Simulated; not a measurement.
# AlHO (singlet): correlated methods under varied settings

Aim: run AlHO (singlet) at one geometry under a spread of methods and options, and see what each costs and gives.

Method: the settings change from run to run; program: unnamed code, Gaussian basis.

10 further runs of the same task are left out: 3 for a known fault of the program, 2 that didn't finish, 5 set aside as unsound or not needed.

### 1 The system

The geometry is a PBE0/def2-TZVP stationary point (not a proven minimum).

3 atoms, charge 0, spin multiplicity 1.

Atoms are counted from 1 here; the program's logs count them from 0.

Bond lengths: Al1–O2 1.594 Å, Al1–H3 1.568 Å. Angles: O2–Al1–H3 180.0°.

### 2 CISD/cc-pVTZ-DK

Input file in.yaml:

```yaml
crystal:
  periodic: [false, false, false]
  atoms:
    - {symbol: Al, position_ang: [0.000000, 0.000000, 0.008471]}
    - {symbol: O, position_ang: [0.000000, 0.000000, -1.585277]}
    - {symbol: H, position_ang: [0.000000, 0.000000, 1.576806]}
basis:
  gaussian: {orbitals: cc-pVTZ-DK, fitting: {mean_field: def2-universal-jkfit}}
correlation: {active_space: {ras: {orbitals: [5, 0, 67], electrons: 10, max_holes: 2, max_particles: 2}, fixed_orbitals: true}}
```

On the command line:

```console
$ dft run in.yaml --threads 1 --pin off --events-out ev --progress --plain --max-ram 2393MiB
```

Standard output:

```text
Functional definition: HF
  name "HF"
  cite "Fock, Z. Phys. 61, 126 (1930) doi:10.1007/BF01340294"
  parent pbe
  exchange = exact_x
  correlation = 0
223 factors; integrals over basis functions are off by at most 1.1e0 eV
mean field evaluation 1: about -8642.4259 eV, gradient 5.5e1 eV
mean field evaluation 2: about -8637.1325 eV, gradient 7.7e1 eV
mean field evaluation 4: about -8649.0454 eV, gradient 8.1e-1 eV
mean field evaluation 8: about -8649.0513 eV, gradient 1.9e-6 eV
mean field -8649.05125185 eV, -317.8467709679 hartree, gradient 1.9e-6 eV, S^2 0.000000; 0 other end points of the search recorded, 0 dependent functions left out
reference -8649.05125185 eV, -317.8467709679 hartree; 11, 11 occupied and 67, 67 virtual orbitals, 223 factors
state -8657.33410737 eV, -318.1511602940 hartree
Total energy: -8657.33410737 eV, -318.1511602940 hartree
Relativity: scalar
```

Run time: 1.8 s. Hardware: 1 thread of Arm Neoverse V2, shared host.

From the report: 41,734 determinants.

### 3 HF/6-31G

Input file in.yaml:

```yaml
crystal:
  periodic: [false, false, false]
  atoms:
    - {symbol: Al, position_ang: [0.000000, 0.000000, 0.008471]}
    - {symbol: O, position_ang: [0.000000, 0.000000, -1.585277]}
    - {symbol: H, position_ang: [0.000000, 0.000000, 1.576806]}
basis:
  gaussian: {orbitals: 6-31G}
magnetization: {spin_polarized: false}
hamiltonian: {xc: hf}
accuracy: high
scf: {lower_state_search: off}
output: {orbitals: {seedname: orbitals}}
```

Launched as before.

Standard output:

```text
Functional definition: HF
  name "HF"
  cite "Fock, Z. Phys. 61, 126 (1930) doi:10.1007/BF01340294"
  parent pbe
  exchange = exact_x
  correlation = 0
these checks for a lower state are left out or cut short: stability, starts, cluster_reference, orbital_swaps, neighbouring_geometries, increment
470 factors; integrals over basis functions are off by at most 3.1e-9 eV
mean field evaluation 1: about -8626.0988 eV, gradient 5.2e1 eV
mean field evaluation 2: about -8626.1035 eV, gradient 5.2e1 eV
mean field evaluation 4: about -8632.6498 eV, gradient 3.6e0 eV
mean field evaluation 8: about -8632.7103 eV, gradient 5.0e-4 eV
mean field evaluation 16: about -8632.7103 eV, gradient 1.4e-8 eV
mean field -8632.71032378 eV, -317.2462529378 hartree, gradient 1.4e-8 eV, S^2 0.000000; 0 other end points of the search recorded, 0 dependent functions left out
reference -8632.71032378 eV, -317.2462529378 hartree; 11, 11 occupied and 13, 13 virtual orbitals, 470 factors
Total energy: -8632.71032378 eV, -317.2462529378 hartree
Checks for a lower state left out: stability, starts, cluster_reference, orbital_swaps, neighbouring_geometries, increment
```

Run time: 0.15 s. Hardware: 1 thread of Arm Neoverse V2, shared host.

### 4 NEVPT2(4,3)/6-31G*

Input file in.yaml:

```yaml
crystal:
  periodic: [false, false, false]
  atoms:
    - {symbol: Al, position_ang: [0.000000, 0.000000, 0.008471]}
    - {symbol: O, position_ang: [0.000000, 0.000000, -1.585277]}
    - {symbol: H, position_ang: [0.000000, 0.000000, 1.576806]}
basis:
  gaussian: {orbitals: "6-31G*"}
hamiltonian: {pseudopotentials: {relativity: scalar}}
correlation: {method: sc_nevpt2, electrons: outside_noble_gas, active_space: {window: {electrons: 4, orbitals: 3}}}
accuracy: high
```

Launched as before.

Standard output:

```text
Functional definition: HF
  name "HF"
  cite "Fock, Z. Phys. 61, 126 (1930) doi:10.1007/BF01340294"
  parent pbe
  exchange = exact_x
  correlation = 0
620 factors; integrals over basis functions are off by at most 3.2e-9 eV
mean field evaluation 1: about -8639.8112 eV, gradient 5.3e1 eV
mean field evaluation 2: about -8639.8197 eV, gradient 5.3e1 eV
mean field evaluation 4: about -8646.1998 eV, gradient 4.3e0 eV
mean field evaluation 8: about -8646.2759 eV, gradient 9.4e-4 eV
mean field -8646.27588428 eV, -317.7447780911 hartree, gradient 1.3e-8 eV, S^2 0.000000; 0 other end points of the search recorded, 0 dependent functions left out
reference -8646.27588428 eV, -317.7447780911 hartree; 11, 11 occupied and 25, 25 virtual orbitals, 620 factors
state -8646.88852448 eV, -317.7672922029 hartree
state -8646.88852448 eV, -317.7672922029 hartree; corrected -8653.03088412 eV, -317.9930197562 hartree
Total energy: -8653.03088412 eV, -317.9930197562 hartree
Relativity: scalar
```

It took 1.4 s on 1 thread of Arm Neoverse V2, shared host.

From the report: 9 determinants; active occupations 2.00, 1.96, 0.04.

### 5 MRCISD+Q(8,4)/def2-SVP

Input file in.yaml:

```yaml
crystal:
  periodic: [false, false, false]
  atoms:
    - {symbol: Al, position_ang: [0.000000, 0.000000, 0.008471]}
    - {symbol: O, position_ang: [0.000000, 0.000000, -1.585277]}
    - {symbol: H, position_ang: [0.000000, 0.000000, 1.576806]}
basis:
  gaussian: {orbitals: def2-SVP}
correlation: {method: fic_mrcisd_q, electrons: outside_noble_gas, active_space: {window: {electrons: 8, orbitals: 4}}}
accuracy: high
```

Launched as before.

Standard output:

```text
Functional definition: HF
  name "HF"
  cite "Fock, Z. Phys. 61, 126 (1930) doi:10.1007/BF01340294"
  parent pbe
  exchange = exact_x
  correlation = 0
640 factors; integrals over basis functions are off by at most 3.8e-9 eV
mean field evaluation 1: about -8624.3246 eV, gradient 5.2e1 eV
mean field evaluation 2: about -8624.3290 eV, gradient 5.2e1 eV
mean field evaluation 4: about -8630.6998 eV, gradient 4.3e0 eV
mean field evaluation 8: about -8630.7757 eV, gradient 1.3e-3 eV
mean field -8630.77566088 eV, -317.1751553876 hartree, gradient 1.7e-8 eV, S^2 0.000000; 0 other end points of the search recorded, 0 dependent functions left out
reference -8630.77566088 eV, -317.1751553876 hartree; 11, 11 occupied and 26, 26 virtual orbitals, 640 factors
state -8630.77566088 eV, -317.1751553876 hartree
contracted CI cycle   1: correlation 0.00000000 eV, 0.0000000000 hartree, residual 2.66e1 eV
contracted CI cycle   2: correlation -6.40833926 eV, -0.2355021240 hartree, residual 4.31e0 eV
contracted CI cycle   3: correlation -6.72328434 eV, -0.2470761423 hartree, residual 1.80e0 eV
contracted CI cycle   4: correlation -6.76796532 eV, -0.2487181382 hartree, residual 6.08e-1 eV
contracted CI cycle   5: correlation -6.77486015 eV, -0.2489715185 hartree, residual 2.16e-1 eV
contracted CI cycle   6: correlation -6.77566026 eV, -0.2490009219 hartree, residual 6.05e-2 eV
contracted CI cycle   7: correlation -6.77571555 eV, -0.2490029538 hartree, residual 1.92e-2 eV
contracted CI cycle   8: correlation -6.77572105 eV, -0.2490031559 hartree, residual 5.86e-3 eV
contracted CI cycle   9: correlation -6.77572164 eV, -0.2490031774 hartree, residual 2.15e-3 eV
contracted CI cycle  10: correlation -6.77572170 eV, -0.2490031798 hartree, residual 5.87e-4 eV
contracted CI cycle  11: correlation -6.77572171 eV, -0.2490031800 hartree, residual 2.10e-4 eV
contracted CI cycle  12: correlation -6.77572171 eV, -0.2490031801 hartree, residual 7.45e-5 eV
contracted CI cycle  13: correlation -6.77572171 eV, -0.2490031801 hartree, residual 3.27e-5 eV
contracted CI cycle  14: correlation -6.77572171 eV, -0.2490031801 hartree, residual 1.15e-5 eV
contracted CI cycle  15: correlation -6.77572171 eV, -0.2490031801 hartree, residual 4.13e-6 eV
contracted CI cycle  16: correlation -6.77572171 eV, -0.2490031801 hartree, residual 1.30e-6 eV
contracted CI cycle  17: correlation -6.77572171 eV, -0.2490031801 hartree, residual 3.62e-7 eV
state -8630.77566088 eV, -317.1751553876 hartree; corrected -8638.21970601 eV, -317.4487190002 hartree
WARN: 4 active orbitals are nearly empty or full. The corrections depend on them more than the energy does, and are more stable in an active space without them
Total energy: -8638.21970601 eV, -317.4487190002 hartree
```

Wall time 0.9 s (1 thread of Arm Neoverse V2, shared host).

From the report: 1 determinant; active occupations 2.00, 2.00, 2.00, 2.00. The report marks this result as in doubt.

### 6 CCSDT(Q) on RHF/def2-SVP

in.yaml: that of step 5 with these lines changed.

```diff
@@ -8,3 +8,5 @@
   gaussian: {orbitals: def2-SVP}
-correlation: {method: fic_mrcisd_q, electrons: outside_noble_gas, active_space: {window: {electrons: 8, orbitals: 4}}}
+magnetization: {spin_polarized: false}
+correlation: {method: ccsdt_q, electrons: valence}
 accuracy: high
+output: {forces: true}
```

Same command.

Standard output:

```text
Functional definition: HF
  name "HF"
  cite "Fock, Z. Phys. 61, 126 (1930) doi:10.1007/BF01340294"
  parent pbe
  exchange = exact_x
  correlation = 0
640 factors; integrals over basis functions are off by at most 3.8e-9 eV
mean field evaluation 1: about -8624.3246 eV, gradient 5.2e1 eV
mean field evaluation 2: about -8624.3290 eV, gradient 5.2e1 eV
mean field evaluation 4: about -8630.6998 eV, gradient 4.3e0 eV
mean field evaluation 8: about -8630.7757 eV, gradient 1.3e-3 eV
mean field evaluation 16: about -8630.6931 eV, gradient 4.3e0 eV
mean field -8630.77566088 eV, -317.1751553876 hartree, gradient 1.7e-8 eV, S^2 0.000000; 0 other end points of the search recorded, 0 dependent functions left out
6 core orbitals not correlated: weight in the atoms' cores, before any rotation towards them, 1.000 or more for the frozen orbitals, at most 0.000 for the correlated occupied ones
reference -8630.77566088 eV, -317.1751553876 hartree; 5, 5 occupied and 26, 26 virtual orbitals, 640 factors
second order -7.24046583 eV of doubles, -0.00000000 eV of singles
cycle   1  -6.78332794 eV  change    4.6e-1 eV  update   1.8e-1
cycle   2  -7.29350478 eV  change   -5.1e-1 eV  update   1.7e-1
cycle   3  -7.60603840 eV  change   -3.1e-1 eV  update   4.6e-2
cycle   4  -7.65100225 eV  change   -4.5e-2 eV  update   2.1e-2
cycle   5  -7.62059590 eV  change    3.0e-2 eV  update   1.1e-2
cycle   6  -7.62006381 eV  change    5.3e-4 eV  update   4.2e-3
cycle   7  -7.62284584 eV  change   -2.8e-3 eV  update   1.9e-3
cycle   8  -7.62360347 eV  change   -7.6e-4 eV  update   5.4e-4
cycle   9  -7.62355844 eV  change    4.5e-5 eV  update   2.3e-4
cycle  10  -7.62352751 eV  change    3.1e-5 eV  update   1.1e-4
cycle  11  -7.62345951 eV  change    6.8e-5 eV  update   5.1e-5
cycle  12  -7.62341827 eV  change    4.1e-5 eV  update   3.4e-5
cycle  13  -7.62345450 eV  change   -3.6e-5 eV  update   1.4e-5
cycle  14  -7.62344110 eV  change    1.3e-5 eV  update   9.0e-6
cycle  15  -7.62344951 eV  change   -8.4e-6 eV  update   5.2e-6
cycle  16  -7.62345314 eV  change   -3.6e-6 eV  update   2.3e-6
cycle  17  -7.62345251 eV  change    6.3e-7 eV  update   1.3e-6
cycle  18  -7.62345100 eV  change    1.5e-6 eV  update   7.3e-7
cycle  19  -7.62345072 eV  change    2.8e-7 eV  update   3.1e-7
cycle  20  -7.62345042 eV  change    3.1e-7 eV  update   1.5e-7
cycle  21  -7.62345026 eV  change    1.6e-7 eV  update   7.8e-8
cycle  22  -7.62345043 eV  change   -1.7e-7 eV  update   5.6e-8
cycle  23  -7.62345038 eV  change    4.7e-8 eV  update   4.2e-8
cycle  24  -7.62345040 eV  change   -1.7e-8 eV  update   2.2e-8
cycle  25  -7.62345041 eV  change   -1.5e-8 eV  update   9.2e-9
cycle  26  -7.62345042 eV  change   -3.0e-9 eV  update   2.2e-9
cycle  27  -7.62345042 eV  change   -1.1e-9 eV  update   1.2e-9
perturbative correction -0.05443547 eV, -0.0020004665 hartree
the calculation of the forces begins
Total energy: -8638.45354677 eV, -317.4573124896 hartree
Atom 0 at     0.000000     0.000000     0.008471 Å, force    -0.000000    -0.000000     1.346304 eV/Å
Atom 1 at     0.000000     0.000000    -1.585277 Å, force     0.000000     0.000000    -1.269268 eV/Å
Atom 2 at     0.000000     0.000000     1.576806 Å, force     0.000000     0.000000    -0.077036 eV/Å
Dipole moment:     0.000000     0.000000     0.777463 e Å
```

It took 33 s on 1 thread of Arm Neoverse V2, shared host; peak memory 0.51 GiB.

From the report: correlation -7.6779 eV; T1 0.037; largest double amplitude 0.08.

### 7 The runs in one table

 † marks a result that the program doubts.

```csv
level,correlated,functions,energy (eV),time
CISD/cc-pVTZ-DK,outside noble gas,78,-8657.3341,1.8 s
HF/6-31G,,24,-8632.7103,0.15 s
"NEVPT2(4,3)/6-31G* (relativity set)",outside noble gas,36,-8653.0309,1.4 s
"MRCISD+Q(8,4)/def2-SVP †",outside noble gas,37,-8638.2197,0.9 s
CCSDT(Q) on RHF/def2-SVP,valence,37,-8638.4535,33 s
```

### 8 Results

```
quantity                           value
    runs                               5
quickest                HF/6-31G, 0.15 s
 slowest  CCSDT(Q) on RHF/def2-SVP, 33 s
```

Total energies in different bases, with other cores or another treatment of relativity can't be set against each other. CCSDT(Q) on RHF/def2-SVP took 220 times as long as HF/6-31G; the jobs differ in more than the method.
